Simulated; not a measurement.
**Bi$_{2}$Se$_{3}$, first-principles data**

Bi2Se3:
```xyz
5
Lattice="2.0518 1.1846 9.3124 -2.0518 1.1846 9.3124 0.0000 -2.3692 9.3124" Properties=species:S:1:pos:R:3 pbc="T T T"
Bi     0.0000     0.0000    11.2103
Bi     0.0000     0.0000    16.7270
Se     0.0000     0.0000     0.0000
Se     0.0000     0.0000     5.8511
Se     0.0000     0.0000    22.0862
```

Space group R-3m (No. 166); conventional cell a = 4.104 Å, b = 4.104 Å, c = 27.937 Å, α = 90.00°, β = 90.00°, γ = 120.00°.

Method: DFT-LDA with PAW potentials. Geometry: relaxed at this level of theory. Other levels are named where they apply.

**Cell and energy**

```yaml
volume_per_atom: 27.16 Å³
density: 8.01 g/cm³
Formation energy from the elements (no fitted shifts): -35 kJ/mol-atom
```

**Electronic structure**

```yaml
electronic_character: no gap, with almost no states at the Fermi level (zero-gap or semimetallic)
Density of states at the Fermi level: 0.00 states/eV per atom (mean over ±0.08 eV)
```

**Mechanics**

```yaml
Bulk modulus (Birch–Murnaghan fit): 37.9 GPa
Pressure derivative B′: 11.9
```

Measured values beside these (the calculation is for a static lattice, so differences also hold thermal and zero-point effects unless the basis says static lattice):

| quantity | measured | LDA | basis and source |
|---|---|---|---|
| gap (eV) | 0.30 | 0.00 (no spin–orbit coupling) | temperature not stated; as given in Sudong Park, Byungki Ryu, Journal of the Korean Physical Society (2016), arXiv:1610.06451 |
| a (Å) | 4.143 | 4.104 | temperature not stated; as given in Xin Luo, Michael B. Sullivan, Su Ying Quek, Physical Review B (2012), arXiv:1308.1523 |
| c (Å) | 28.636 | 27.937 | temperature not stated; as given in Xin Luo, Michael B. Sullivan, Su Ying Quek, Physical Review B (2012), arXiv:1308.1523 |
| ΔH_f (eV/atom) | -0.29 | -0.37 | room temperature; 298 K; as given in Amanda Wang, Ryan Kingsbury, Matthew McDermott et al., Scientific Reports (2021), doi:10.1038/s41598-021-94550-5 |

Symmetry was held in the LDA relaxation. A crystal of weakly bound layers computed without a dispersion correction: the cell and the soft elastic constants depend strongly on that. The references are the lowest solids computed at this level, not always the standard phases. Scalar-relativistic: spin–orbit coupling is off unless named, which matters more the heavier the elements.

Potentials: the earlier of the program's two PAW sets. The files were generated under PBE; for other functionals the program regenerates the frozen cores, and for LDA and PBEsol the local potential too.
